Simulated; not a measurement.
# SiPHO (singlet): correlated methods under varied settings at a displaced geometry (v2)

Aim: run SiPHO (singlet) at one geometry under a spread of methods and options, and see what each costs and gives.

Method: the settings change from run to run; program: unnamed code, Gaussian basis.

12 further runs of the same task are left out: 5 that didn't finish, 7 set aside as unsound or not needed.

## 1. The geometry

The geometry is a PBE0/def2-TZVP stationary point (not a proven minimum) with its atoms shifted at random (size 0.100 Å).

4 atoms, charge 0, spin multiplicity 1.

Atoms are counted from 1 here; the program's logs count them from 0.

Bond lengths: O1–Si2 1.507 Å, Si2–P3 2.065 Å, P3–H4 1.391 Å. Angles: O1–Si2–P3 171.3°, Si2–P3–H4 77.1°.

## 2. CCSD on UHF/6-31G

The input, in.yaml:

```yaml
crystal:
  periodic: [false, false, false]
  atoms:
    - {symbol: O, position_ang: [0.096880, 0.030578, 2.046004]}
    - {symbol: Si, position_ang: [-0.067994, 0.019538, 0.548592]}
    - {symbol: P, position_ang: [0.008626, -0.075488, -1.513205]}
    - {symbol: H, position_ang: [0.091735, 1.289929, -1.262652]}
basis:
  gaussian: {orbitals: 6-31G}
magnetization: {spin_polarized: true, initial_magnetization: 0}
correlation: {method: ccsd, electrons: valence}
scf: {omitted_lower_state_checks: [cluster_reference]}
output: {forces: true}
```

On the command line:

```
$ dft run in.yaml --threads 1 --pin off --events-out ev --progress --plain --max-ram 2393MiB
```

The program printed:

```text
Functional definition: HF
  name "HF"
  cite "Fock, Z. Phys. 61, 126 (1930) doi:10.1007/BF01340294"
  parent pbe
  exchange = exact_x
  correlation = 0
these checks for a lower state are left out or cut short: cluster_reference
388 factors; integrals over basis functions are off by at most 2.3e-4 eV
mean field evaluation 1: about -19176.6561 eV, gradient 3.0e1 eV
mean field evaluation 2: about -19176.6628 eV, gradient 3.0e1 eV
mean field evaluation 4: about -19181.0576 eV, gradient 2.1e0 eV
mean field evaluation 8: about -19181.1052 eV, gradient 2.2e-3 eV
mean field evaluation 16: about -19181.0616 eV, gradient 6.8e-1 eV
mean field -19181.10516181 eV, -704.8926132766 hartree, gradient 2.9e-6 eV, S^2 0.000000; 3 other end points of the search recorded, 0 dependent functions left out
11 core orbitals not correlated: weight in the atoms' cores, before any rotation towards them, 1.000 or more for the frozen orbitals, at most 0.000 for the correlated occupied ones
reference -19181.10516181 eV, -704.8926132766 hartree; 8, 8 occupied and 18, 18 virtual orbitals, 388 factors
second order -7.08691856 eV of doubles, -0.00000000 eV of singles
cycle   1  -6.51413560 eV  change    5.7e-1 eV  update   1.7e-1
cycle   2  -6.98813779 eV  change   -4.7e-1 eV  update   8.2e-2
cycle   3  -7.11578083 eV  change   -1.3e-1 eV  update   3.0e-2
cycle   4  -7.12979598 eV  change   -1.4e-2 eV  update   9.4e-3
cycle   5  -7.12755164 eV  change    2.2e-3 eV  update   3.2e-3
cycle   6  -7.12829618 eV  change   -7.4e-4 eV  update   1.4e-3
cycle   7  -7.12797184 eV  change    3.2e-4 eV  update   6.2e-4
cycle   8  -7.12790060 eV  change    7.1e-5 eV  update   2.4e-4
cycle   9  -7.12811603 eV  change   -2.2e-4 eV  update   1.0e-4
cycle  10  -7.12808290 eV  change    3.3e-5 eV  update   4.8e-5
cycle  11  -7.12806709 eV  change    1.6e-5 eV  update   2.5e-5
cycle  12  -7.12808261 eV  change   -1.6e-5 eV  update   1.2e-5
cycle  13  -7.12807379 eV  change    8.8e-6 eV  update   6.3e-6
cycle  14  -7.12807753 eV  change   -3.7e-6 eV  update   2.5e-6
cycle  15  -7.12807941 eV  change   -1.9e-6 eV  update   8.7e-7
cycle  16  -7.12807901 eV  change    4.0e-7 eV  update   3.7e-7
the calculation of the forces begins
Total energy: -19188.23324083 eV, -705.1545653487 hartree
Atom 0 at     0.096880     0.030578     2.046004 Å, force     0.521378     0.047923     5.418578 eV/Å
Atom 1 at    -0.067994     0.019538     0.548592 Å, force    -0.601300    -0.396930    -2.655560 eV/Å
Atom 2 at     0.008626    -0.075488    -1.513205 Å, force    -0.070601    -1.685026    -2.425711 eV/Å
Atom 3 at     0.091735     1.289929    -1.262652 Å, force     0.150523     2.034033    -0.337307 eV/Å
Dipole moment:    -0.060023     0.112954    -0.325446 e Å
Checks for a lower state left out: cluster_reference
```

Wall time 12 s (1 thread of Intel Xeon at 2.50GHz, shared host).

From the report: ⟨S²⟩ of the determinant 0.000 (pure singlet: 0.00); correlation -7.1281 eV; T1 0.029; largest double amplitude 0.05.

## 3. MP2 on RHF/cc-pVDZ

The input, in.yaml:

```yaml
crystal:
  periodic: [false, false, false]
  atoms:
    - {symbol: O, position_ang: [0.096880, 0.030578, 2.046004]}
    - {symbol: Si, position_ang: [-0.067994, 0.019538, 0.548592]}
    - {symbol: P, position_ang: [0.008626, -0.075488, -1.513205]}
    - {symbol: H, position_ang: [0.091735, 1.289929, -1.262652]}
basis:
  gaussian: {orbitals: cc-pVDZ}
magnetization: {spin_polarized: false}
correlation: {method: mp2, electrons: all}
output: {forces: true}
```

The command is unchanged.

The program printed:

```text
Functional definition: HF
  name "HF"
  cite "Fock, Z. Phys. 61, 126 (1930) doi:10.1007/BF01340294"
  parent pbe
  exchange = exact_x
  correlation = 0
550 factors; integrals over basis functions are off by at most 1.2e-3 eV
mean field evaluation 1: about -19181.7843 eV, gradient 4.3e1 eV
mean field evaluation 2: about -19181.8246 eV, gradient 4.3e1 eV
mean field evaluation 4: about -19185.8157 eV, gradient 2.8e0 eV
mean field evaluation 8: about -19185.8734 eV, gradient 1.3e-1 eV
mean field evaluation 16: about -19176.5672 eV, gradient 1.6e1 eV
mean field -19185.87372403 eV, -705.0678547059 hartree, gradient 1.9e-6 eV, S^2 0.000000; 1 other end points of the search recorded, 0 dependent functions left out
reference -19185.87372403 eV, -705.0678547059 hartree; 19, 19 occupied and 36, 36 virtual orbitals, 550 factors
second order -11.27292208 eV of doubles, -0.00000000 eV of singles
the calculation of the forces begins
Total energy: -19197.14664611 eV, -705.4821269512 hartree
Atom 0 at     0.096880     0.030578     2.046004 Å, force     0.080710     0.056667     2.839425 eV/Å
Atom 1 at    -0.067994     0.019538     0.548592 Å, force     0.064328    -0.171326    -2.396656 eV/Å
Atom 2 at     0.008626    -0.075488    -1.513205 Å, force    -0.224167    -1.143781    -0.508928 eV/Å
Atom 3 at     0.091735     1.289929    -1.262652 Å, force     0.079128     1.258440     0.066159 eV/Å
Dipole moment:    -0.059966     0.098552    -0.292350 e Å
```

Run time: 7 s. Hardware: 1 thread of Intel Xeon at 2.50GHz, shared host.

## 4. BCCD on RHF/cc-pVDZ

Edit in.yaml of step 3 so:

```diff
@@ -10,3 +10,4 @@
 magnetization: {spin_polarized: false}
-correlation: {method: mp2, electrons: all}
-output: {forces: true}
+correlation: {method: bccd, electrons: outside_noble_gas}
+accuracy: high
+scf: {lower_state_search: off}
```

Same command.

The program printed:

```text
Functional definition: HF
  name "HF"
  cite "Fock, Z. Phys. 61, 126 (1930) doi:10.1007/BF01340294"
  parent pbe
  exchange = exact_x
  correlation = 0
these checks for a lower state are left out or cut short: stability, starts, cluster_reference, orbital_swaps, neighbouring_geometries, increment
1131 factors; integrals over basis functions are off by at most 3.8e-9 eV
mean field evaluation 1: about -19181.7855 eV, gradient 4.3e1 eV
mean field evaluation 2: about -19181.8255 eV, gradient 4.3e1 eV
mean field evaluation 4: about -19185.8170 eV, gradient 2.8e0 eV
mean field evaluation 8: about -19185.8735 eV, gradient 1.3e-1 eV
mean field evaluation 16: about -19185.8739 eV, gradient 1.8e-8 eV
mean field -19185.87385858 eV, -705.0678596504 hartree, gradient 1.8e-8 eV, S^2 0.000000; 0 other end points of the search recorded, 0 dependent functions left out
11 core orbitals not correlated: weight in the atoms' cores, before any rotation towards them, 1.000 or more for the frozen orbitals, at most 0.000 for the correlated occupied ones
reference -19185.87385858 eV, -705.0678596504 hartree; 8, 8 occupied and 36, 36 virtual orbitals, 1131 factors
second order -10.82746348 eV of doubles, -0.00000000 eV of singles
cycle   1  -10.64764637 eV  change    1.8e-1 eV  update   1.4e-1
cycle   2  -11.07130938 eV  change   -4.2e-1 eV  update   7.5e-2
cycle   3  -11.21268272 eV  change   -1.4e-1 eV  update   3.3e-2
cycle   4  -11.20822721 eV  change    4.5e-3 eV  update   1.1e-2
cycle   5  -11.19679143 eV  change    1.1e-2 eV  update   2.7e-3
cycle   6  -11.19650890 eV  change    2.8e-4 eV  update   1.3e-3
cycle   7  -11.19609697 eV  change    4.1e-4 eV  update   4.7e-4
cycle   8  -11.19598411 eV  change    1.1e-4 eV  update   2.2e-4
cycle   9  -11.19602415 eV  change   -4.0e-5 eV  update   7.7e-5
cycle  10  -11.19608659 eV  change   -6.2e-5 eV  update   3.2e-5
cycle  11  -11.19607702 eV  change    9.6e-6 eV  update   1.4e-5
cycle  12  -11.19608665 eV  change   -9.6e-6 eV  update   8.0e-6
cycle  13  -11.19609001 eV  change   -3.4e-6 eV  update   4.3e-6
cycle  14  -11.19608618 eV  change    3.8e-6 eV  update   2.3e-6
cycle  15  -11.19608982 eV  change   -3.6e-6 eV  update   1.1e-6
cycle  16  -11.19608912 eV  change    7.0e-7 eV  update   5.0e-7
cycle  17  -11.19608885 eV  change    2.7e-7 eV  update   2.4e-7
cycle  18  -11.19608900 eV  change   -1.5e-7 eV  update   1.1e-7
cycle  19  -11.19608894 eV  change    6.4e-8 eV  update   6.7e-8
cycle  20  -11.19608898 eV  change   -3.7e-8 eV  update   4.1e-8
cycle  21  -11.19608933 eV  change   -3.6e-7 eV  update   1.5e-7
cycle  22  -11.19608929 eV  change    4.3e-8 eV  update   5.3e-8
cycle  23  -11.19608930 eV  change   -8.2e-9 eV  update   2.2e-8
cycle  24  -11.19608931 eV  change   -1.0e-8 eV  update   8.7e-9
cycle  25  -11.19608931 eV  change    2.1e-9 eV  update   3.9e-9
cycle  26  -11.19608931 eV  change   1.6e-10 eV  update   2.1e-9
cycle  27  -11.19608931 eV  change  -6.0e-10 eV  update   1.0e-9
Total energy: -19197.06994789 eV, -705.4793083434 hartree
Checks for a lower state left out: stability, starts, cluster_reference, orbital_swaps, neighbouring_geometries, increment
```

It took 12 s on 1 thread of Intel Xeon at 2.50GHz, shared host.

From the report: correlation -11.1961 eV; largest double amplitude 0.05.

## 5. FCI/STO-3G

Edit in.yaml of step 4 so:

```diff
@@ -8,6 +8,4 @@
 basis:
-  gaussian: {orbitals: cc-pVDZ}
-magnetization: {spin_polarized: false}
-correlation: {method: bccd, electrons: outside_noble_gas}
-accuracy: high
-scf: {lower_state_search: off}
+  gaussian: {orbitals: STO-3G}
+correlation: {method: fci, electrons: outside_noble_gas}
+output: {forces: true}
```

Launched as before.

The program printed:

```text
Functional definition: HF
  name "HF"
  cite "Fock, Z. Phys. 61, 126 (1930) doi:10.1007/BF01340294"
  parent pbe
  exchange = exact_x
  correlation = 0
414 factors; integrals over basis functions are off by at most 3.1e-8 eV
mean field evaluation 1: about -18955.7330 eV, gradient 3.5e1 eV
mean field evaluation 2: about -18955.7609 eV, gradient 3.5e1 eV
mean field evaluation 4: about -18960.7531 eV, gradient 3.5e0 eV
mean field evaluation 8: about -18960.8214 eV, gradient 1.4e-3 eV
mean field -18960.81954823 eV, -696.7972662924 hartree, gradient 2.8e-6 eV, S^2 0.000000; 0 other end points of the search recorded, 0 dependent functions left out
11 core orbitals not correlated: weight in the atoms' cores, before any rotation towards them, 0.999 or more for the frozen orbitals, at most 0.000 for the correlated occupied ones
reference -18960.81954823 eV, -696.7972662924 hartree; 8, 8 occupied and 5, 5 virtual orbitals, 414 factors
state -18966.29862373 eV, -696.9986186030 hartree
the calculation of the forces begins
Total energy: -18966.29862373 eV, -696.9986186030 hartree
Atom 0 at     0.096880     0.030578     2.046004 Å, force     0.392982     0.012745     3.670771 eV/Å
Atom 1 at    -0.067994     0.019538     0.548592 Å, force    -0.446592    -0.582531    -3.113215 eV/Å
Atom 2 at     0.008626    -0.075488    -1.513205 Å, force    -0.057687    -0.699057     0.124501 eV/Å
Atom 3 at     0.091735     1.289929    -1.262652 Å, force     0.111297     1.268843    -0.682057 eV/Å
Dipole moment:    -0.027493     0.034437     0.018372 e Å
```

Wall time 43 s (1 thread of Intel Xeon at 2.50GHz, shared host).

From the report: 1,656,369 determinants, symmetry A.

## 6. CCSD/6-31G*

Edit in.yaml of step 5 so:

```diff
@@ -8,4 +8,6 @@
 basis:
-  gaussian: {orbitals: STO-3G}
-correlation: {method: fci, electrons: outside_noble_gas}
+  gaussian: {orbitals: "6-31G*"}
+magnetization: {spin_polarized: true, initial_magnetization: 0}
+hamiltonian: {xc: {name: r2SCAN}}
+correlation: {method: ccsd, electrons: outside_noble_gas, diis_vectors: 4}
 output: {forces: true}
```

Same command.

The program printed:

```text
Functional definition: r2SCAN
  name "r2SCAN"
  cite "Furness, Kaplan, Ning, Perdew & Sun, J. Phys. Chem. Lett. 11, 8208 (2020) doi:10.1021/acs.jpclett.0c02405"
  cite "Furness, Kaplan, Ning, Perdew & Sun, J. Phys. Chem. Lett. 11, 9248 (2020) doi:10.1021/acs.jpclett.0c03077"
  parent r2scan
  parameter k0 = 0.174
  parameter k1 = 0.065
  parameter a1 = 4.9479
  exchange = r2scan_x(k0 = k0, k1 = k1, a1 = a1)
  correlation = r2scan_c
489 factors; integrals over basis functions are off by at most 1.1e-3 eV
mean field evaluation 1: about -19217.5095 eV, gradient 4.4e1 eV
mean field evaluation 2: about -19217.5068 eV, gradient 4.4e1 eV
mean field evaluation 4: about -19218.8778 eV, gradient 2.8e1 eV
mean field evaluation 8: about -19225.1720 eV, gradient 9.5e-1 eV
mean field evaluation 16: about -19225.1723 eV, gradient 1.1e-4 eV
mean field evaluation 32: about -19148.2639 eV, gradient 6.2e1 eV
mean field -19225.17230077 eV, -706.5120507634 hartree, gradient 2.3e-6 eV, S^2 0.000000; 0 other end points of the search recorded, 0 dependent functions left out
11 core orbitals not correlated: weight in the atoms' cores, before any rotation towards them, 1.000 or more for the frozen orbitals, at most 0.000 for the correlated occupied ones
reference -19184.03138364 eV, -705.0001499451 hartree; 8, 8 occupied and 36, 36 virtual orbitals, 489 factors
second order -11.18478163 eV of doubles, -0.50643511 eV of singles
cycle   1  -10.36076090 eV  change     1.3e0 eV  update   2.0e-1
cycle   2  -11.04940918 eV  change   -6.9e-1 eV  update   1.2e-1
cycle   3  -11.17012855 eV  change   -1.2e-1 eV  update   1.7e-2
cycle   4  -11.19630157 eV  change   -2.6e-2 eV  update   7.7e-3
cycle   5  -11.19721134 eV  change   -9.1e-4 eV  update   2.4e-3
cycle   6  -11.19925476 eV  change   -2.0e-3 eV  update   1.2e-3
cycle   7  -11.19710791 eV  change    2.1e-3 eV  update   5.1e-4
cycle   8  -11.19781698 eV  change   -7.1e-4 eV  update   2.5e-4
cycle   9  -11.19760601 eV  change    2.1e-4 eV  update   1.3e-4
cycle  10  -11.19766007 eV  change   -5.4e-5 eV  update   6.9e-5
cycle  11  -11.19771167 eV  change   -5.2e-5 eV  update   4.2e-5
cycle  12  -11.19773319 eV  change   -2.2e-5 eV  update   2.2e-5
cycle  13  -11.19774135 eV  change   -8.2e-6 eV  update   8.5e-6
cycle  14  -11.19773726 eV  change    4.1e-6 eV  update   4.1e-6
cycle  15  -11.19773898 eV  change   -1.7e-6 eV  update   2.1e-6
cycle  16  -11.19773667 eV  change    2.3e-6 eV  update   1.1e-6
the calculation of the forces begins
Total energy: -19195.22912030 eV, -705.4116591776 hartree
Atom 0 at     0.096880     0.030578     2.046004 Å, force    -0.025002     0.063454     0.899016 eV/Å
Atom 1 at    -0.067994     0.019538     0.548592 Å, force     0.090704    -0.332617    -0.692829 eV/Å
Atom 2 at     0.008626    -0.075488    -1.513205 Å, force    -0.159160    -0.964051    -0.074010 eV/Å
Atom 3 at     0.091735     1.289929    -1.262652 Å, force     0.093458     1.233215    -0.132177 eV/Å
Dipole moment:    -0.062741     0.106540    -0.364662 e Å
```

It took 36 s on 1 thread of Intel Xeon at 2.50GHz, shared host.

From the report: ⟨S²⟩ of the determinant 0.000 (pure singlet: 0.00); correlation -11.1977 eV; T1 0.014; largest double amplitude 0.05. The orbitals are Kohn-Sham ones, so correlation energy and T1 don't compare with those on Hartree-Fock orbitals.

## 7. All runs side by side

| level | correlated | functions | energy (eV) | time |
| --- | --- | --- | --- | --- |
| CCSD on UHF/6-31G | valence | 37 | -19188.2332 | 12 s |
| MP2 on RHF/cc-pVDZ | all | 55 | -19197.1466 | 7 s |
| BCCD on RHF/cc-pVDZ | outside noble gas | 55 | -19197.0699 | 12 s |
| FCI/STO-3G | outside noble gas | 24 | -18966.2986 | 43 s |
| CCSD/6-31G* (on r2SCAN orbitals) | outside noble gas | 55 | -19195.2291 | 36 s |

## 8. Results

```
quantity                    value
    runs                        5
quickest  MP2 on RHF/cc-pVDZ, 7 s
 slowest         FCI/STO-3G, 43 s
```

What this shows: Total energies in different bases, with other cores or another treatment of relativity can't be set against each other. FCI/STO-3G took 6 times as long as MP2 on RHF/cc-pVDZ; the jobs differ in more than the method.
